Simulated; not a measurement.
# BCO (doublet): wave-function methods side by side at distance C1–B2 = 2.087 Å, cc-pVDZ, part 2 of 2

Gaussian basis; cc-pVDZ, core rule «outside noble gas», up to 3 orbitals frozen.

**8. CCSDT(Q) on UHF**

File in.yaml:

```yaml
crystal:
  periodic: [false, false, false]
  atoms:
    - {symbol: C, position_ang: [0.000000, 0.000000, 1.793967]}
    - {symbol: B, position_ang: [0.000000, 0.000000, -0.293033]}
    - {symbol: O, position_ang: [0.000000, 0.000000, -1.500933]}
basis:
  gaussian: {orbitals: cc-pVDZ}
magnetization: {spin_polarized: true, initial_magnetization: 1}
correlation: {method: ccsdt_q, electrons: outside_noble_gas}
```

The run is started by

```console
> dft run in.yaml --threads 1 --pin off --events-out ev --progress --plain --max-ram 2393MiB
```

The program printed, shortened:

```text
Functional definition: HF
  name "HF"
  cite "Fock, Z. Phys. 61, 126 (1930) doi:10.1007/BF01340294"
  parent pbe
[...]
723 factors; integrals over basis functions are off by at most 1.8e-7 eV
[...]
mean field -3734.76974326 eV, -137.2502565468 hartree, gradient 7.7e-6 eV, S^2 1.069411; 17 other end points of the search recorded, 0 dependent functions left out
determinant -3734.76974326 eV, -137.2502565468 hartree, with singles and doubles -3744.45305054 eV, -137.6061115260 hartree
determinant -3733.81135511 eV, -137.2150364322 hartree, with singles and doubles -3742.87596653 eV, -137.5481547576 hartree
determinant -3733.45934723 eV, -137.2021003811 hartree, with singles and doubles -3742.71676147 eV, -137.5423040796 hartree
determinant -3731.79773902 eV, -137.1410374056 hartree, with singles and doubles -3741.42222615 eV, -137.4947307838 hartree
determinant -3731.13201807 eV, -137.1165726118 hartree, with singles and doubles -3739.60914511 eV, -137.4281012846 hartree
determinant -3734.73220350 eV, -137.2488769861 hartree, with singles and doubles -3744.53320009 eV, -137.6090569675 hartree
3 core orbitals not correlated: weight in the atoms' cores, before any rotation towards them, 1.000 or more for the frozen orbitals, at most 0.000 for the correlated occupied ones
reference -3734.76974326 eV, -137.2502565468 hartree; 7, 6 occupied and 32, 33 virtual orbitals, 723 factors
second order -8.82531880 eV of doubles, -0.00000000 eV of singles
cycle   1  -8.96242736 eV  change   -1.4e-1 eV  update   1.3e-1
[...]
cycle  48  -10.19335160 eV  change   -3.5e-7 eV  update   2.8e-7
perturbative correction -0.03898811 eV, -0.0014327866 hartree
Total energy: -3745.00208296 eV, -137.6262880953 hartree
```

It took 68 s on 1 thread of Intel Xeon Platinum 8488C, shared host; peak memory 0.47 GiB.

From the report: ⟨S²⟩ of the determinant 1.069 (pure doublet: 0.75); correlation -10.2323 eV; T1 0.073; largest double amplitude 0.14.

**9. CASSCF and MRCISD+Q, 3 electrons in 3 orbitals**

in.yaml: that of step 8 with these lines changed.

```diff
@@ -8,3 +8,3 @@
   gaussian: {orbitals: cc-pVDZ}
-magnetization: {spin_polarized: true, initial_magnetization: 1}
-correlation: {method: ccsdt_q, electrons: outside_noble_gas}
+magnetization: {spin_polarized: false, initial_magnetization: 1}
+correlation: {method: fic_mrcisd_q, electrons: outside_noble_gas, active_space: {window: {electrons: 3, orbitals: 3}}}
```

The command is unchanged.

The program printed, shortened:

```text
Functional definition: HF
  name "HF"
  cite "Fock, Z. Phys. 61, 126 (1930) doi:10.1007/BF01340294"
  parent pbe
[...]
393 factors; integrals over basis functions are off by at most 1.0e-3 eV
[...]
mean field -3734.58409625 eV, -137.2434341453 hartree, gradient 8.8e-7 eV, S^2 0.750000; 2 other end points of the search recorded, 0 dependent functions left out
reference -3734.58409625 eV, -137.2434341453 hartree; 10, 9 occupied and 32, 33 virtual orbitals, 393 factors
state -3735.41403300 eV, -137.2739337580 hartree
contracted CI cycle   1: correlation 0.00000000 eV, 0.0000000000 hartree, residual 2.89e1 eV
contracted CI cycle   2: correlation -7.94227668 eV, -0.2918732844 hartree, residual 5.05e0 eV
contracted CI cycle   3: correlation -8.31020581 eV, -0.3053944307 hartree, residual 1.62e0 eV
contracted CI cycle   4: correlation -8.34779849 eV, -0.3067759361 hartree, residual 5.04e-1 eV
[...]
contracted CI cycle   3: correlation -8.45112044 eV, -0.3105729478 hartree, residual 1.70e0 eV
contracted CI cycle   4: correlation -8.49486549 eV, -0.3121805488 hartree, residual 5.74e-1 eV
contracted CI cycle   5: correlation -8.50058198 eV, -0.3123906260 hartree, residual 1.96e-1 eV
contracted CI cycle   6: correlation -8.50123014 eV, -0.3124144453 hartree, residual 6.13e-2 eV
contracted CI cycle   7: correlation -8.50129054 eV, -0.3124166649 hartree, residual 2.27e-2 eV
contracted CI cycle   8: correlation -8.50129996 eV, -0.3124170110 hartree, residual 8.78e-3 eV
contracted CI cycle   9: correlation -8.50130133 eV, -0.3124170615 hartree, residual 3.70e-3 eV
contracted CI cycle  10: correlation -8.50130157 eV, -0.3124170703 hartree, residual 1.61e-3 eV
state -3735.17737005 eV, -137.2652365551 hartree; corrected -3744.71564137 eV, -137.6157615608 hartree
state -3735.41403300 eV, -137.2739337580 hartree; corrected -3744.75080919 eV, -137.6170539543 hartree
[...]
Total energy: -3744.75080919 eV, -137.6170539543 hartree
```

It took 2.4 s on 1 thread of Intel Xeon Platinum 8488C, shared host.

From the report: 5 determinants; active occupations 1.91, 1.00, 0.09.

**10. CASSCF and NEVPT2, 3 electrons in 3 orbitals**

in.yaml: that of step 9 with these lines changed.

```diff
@@ -9,2 +9,2 @@
 magnetization: {spin_polarized: false, initial_magnetization: 1}
-correlation: {method: fic_mrcisd_q, electrons: outside_noble_gas, active_space: {window: {electrons: 3, orbitals: 3}}}
+correlation: {method: sc_nevpt2, electrons: outside_noble_gas, active_space: {window: {electrons: 3, orbitals: 3}}}
```

Same command.

The program printed, shortened:

```text
Functional definition: HF
  name "HF"
  cite "Fock, Z. Phys. 61, 126 (1930) doi:10.1007/BF01340294"
  parent pbe
[...]
393 factors; integrals over basis functions are off by at most 1.0e-3 eV
[...]
mean field -3734.58409625 eV, -137.2434341453 hartree, gradient 8.8e-7 eV, S^2 0.750000; 2 other end points of the search recorded, 0 dependent functions left out
reference -3734.58409625 eV, -137.2434341453 hartree; 10, 9 occupied and 32, 33 virtual orbitals, 393 factors
state -3735.41403300 eV, -137.2739337580 hartree
state -3735.41403300 eV, -137.2739337580 hartree; corrected -3743.93282193 eV, -137.5869934773 hartree
state -3735.20310989 eV, -137.2661824769 hartree
state -3735.20310989 eV, -137.2661824769 hartree; corrected -3743.79767521 eV, -137.5820269267 hartree
state -3735.41403300 eV, -137.2739337580 hartree; corrected -3743.93282193 eV, -137.5869934773 hartree
state -3735.17737005 eV, -137.2652365551 hartree
state -3735.17737005 eV, -137.2652365551 hartree; corrected -3743.88136186 eV, -137.5851023546 hartree
state -3735.41403300 eV, -137.2739337580 hartree; corrected -3743.93282193 eV, -137.5869934773 hartree
[...]
Total energy: -3743.93282193 eV, -137.5869934773 hartree
```

It took 1.6 s on 1 thread of Intel Xeon Platinum 8488C, shared host.

From the report: 5 determinants; active occupations 1.91, 1.00, 0.09.

**11. CASSCF and NEVPT2, 11 electrons in 11 orbitals**

in.yaml: that of step 10 with these lines changed.

```diff
@@ -9,2 +9,2 @@
 magnetization: {spin_polarized: false, initial_magnetization: 1}
-correlation: {method: sc_nevpt2, electrons: outside_noble_gas, active_space: {window: {electrons: 3, orbitals: 3}}}
+correlation: {method: sc_nevpt2, electrons: outside_noble_gas, active_space: {window: {electrons: 11, orbitals: 11}, shells: [{species: B, l: s, shell: 2}, {species: B, l: p, shell: 2}, {species: C, l: s, shell: 2}, {species: C, l: p, shell: 2}, {species: O, l: p, shell: 2}]}}
```

Same command.

The program printed:

```text
Functional definition: HF
  name "HF"
  cite "Fock, Z. Phys. 61, 126 (1930) doi:10.1007/BF01340294"
  parent pbe
  exchange = exact_x
  correlation = 0
723 factors; integrals over basis functions are off by at most 1.8e-7 eV
mean field evaluation 1: about -3728.4469 eV, gradient 4.5e1 eV
mean field evaluation 2: about -3728.4492 eV, gradient 4.5e1 eV
mean field evaluation 4: about -3733.5817 eV, gradient 1.6e1 eV
mean field evaluation 8: about -3734.5842 eV, gradient 2.5e-1 eV
mean field evaluation 16: about -3734.5846 eV, gradient 5.6e-3 eV
mean field evaluation 32: about -3734.4525 eV, gradient 5.5e0 eV
mean field -3734.58414341 eV, -137.2434358782 hartree, gradient 8.8e-7 eV, S^2 0.750000; 2 other end points of the search recorded, 0 dependent functions left out
reference -3734.58414341 eV, -137.2434358782 hartree; 10, 9 occupied and 32, 33 virtual orbitals, 723 factors
state -3739.32594222 eV, -137.4176937704 hartree
state -3739.32594222 eV, -137.4176937704 hartree; corrected -3743.86731178 eV, -137.5845860234 hartree
Total energy: -3743.86731178 eV, -137.5845860234 hartree
Checks for a lower state left out: starts, orbital_swaps
```

It took 21 s on 1 thread of Intel Xeon Platinum 8488C, shared host.

From the report: 53,336 determinants; active occupations 1.98, 1.96, 1.95, 1.95, 1.90, 1.00, 0.09, 0.06, 0.05, 0.05, 0.02.

**12. Natural occupations**

Natural occupations of the CASSCF valence state about the gap (report; correlated orbitals 2 to 11): 1.955, 1.954, 1.952, 1.901, 1.000, 0.088, 0.062, 0.045, 0.045, 0.019. The count of effectively unpaired electrons, Σ n²(2 − n)², is 1.12; a single determinant of this spin has 1.

**13. Misses and costs**

The yardstick is UCCSDT(Q), where the cluster series has nearly closed. Rows without a time come out of other runs: HF, MP2 and CCSD of CCSD(T), CCSDT of CCSDT(Q), CASSCF and MRCISD of the multireference runs.

Differences are taken before rounding.

```tsv
method	energy from the lowest RHF (meV)	from UCCSDT(Q) (meV)	time
RHF	0.0	+10418.0	
UHF	-185.6	+10232.4	
RMP2	-9182.8	+1235.2	
UMP2	-9010.9	+1407.1	
CISD	-8920.2	+1497.8	6.5 s
RCCSD	-9960.5	+457.4	
UCCSD	-9953.5	+464.5	
RCCSD(T)	-10339.2	+78.8	2.1 s
UCCSD(T)	-10333.1	+84.9	8.5 s
BCCD(T)	-10340.8	+77.1	3 s
RCCSDT	-10379.5	+38.5	
UCCSDT	-10379.0	+39.0	
RCCSDT(Q)	-10408.8	+9.2	48 s
UCCSDT(Q)	-10418.0	0	68 s
CASSCF pair	-829.9	+9588.0	
NEVPT2 pair	-9348.7	+1069.3	1.6 s
MRCISD pair	-9182.7	+1235.3	
MRCISD+Q pair	-10166.7	+251.3	2.4 s
CASSCF valence	-4741.8	+5676.1	
NEVPT2 valence	-9283.2	+1134.8	21 s
```

Among the levels timed on like hardware and quicker than the yardstick, those that no quicker one beats, quickest first: NEVPT2 pair (1.6 s, +1069.3 meV); RCCSD(T) (2.1 s, +78.8 meV); BCCD(T) (3 s, +77.1 meV); RCCSDT(Q) (48 s, +9.2 meV).

**14. Results**

What follows sums up all 2 parts.

| quantity | value |
| --- | --- |
| UCCSDT(Q) below the RHF energy | -10.4180 eV |
| RMP2 from UCCSDT(Q) | +1235.2 meV |
| UMP2 from UCCSDT(Q) | +1407.1 meV |
| RCCSD from UCCSDT(Q) | +457.4 meV |
| RCCSD(T) from UCCSDT(Q) | +78.8 meV |
| UCCSD(T) from UCCSDT(Q) | +84.9 meV |
| RCCSDT(Q) from UCCSDT(Q) | +9.2 meV |
| NEVPT2 pair from UCCSDT(Q) | +1069.3 meV |
| MRCISD+Q pair from UCCSDT(Q) | +251.3 meV |
| NEVPT2 valence from UCCSDT(Q) | +1134.8 meV |
| levels within 1 kcal/mol (43 meV) | RCCSDT, UCCSDT, RCCSDT(Q) |
| T1 diagnostic | 0.026 |
| effectively unpaired electrons | 1.12 |

What this shows: RCCSD(T) misses by +78.8 meV, 0.8 % of the correlation energy. One determinant dominates. Of the multireference levels listed MRCISD+Q pair comes nearest in total energy (+251.3 meV), which doesn't show that its space is the better one. These misses are within one basis, not against nature; the frozen cores of restricted and unrestricted runs differ, which can shift their rows.

For cost: RCCSDT(Q) gets within 9.2 meV in 48 s, where UCCSDT(Q) took 68 s; the quickest level in the cost chart, NEVPT2 pair, takes 1.6 s and misses by 1069.3 meV.
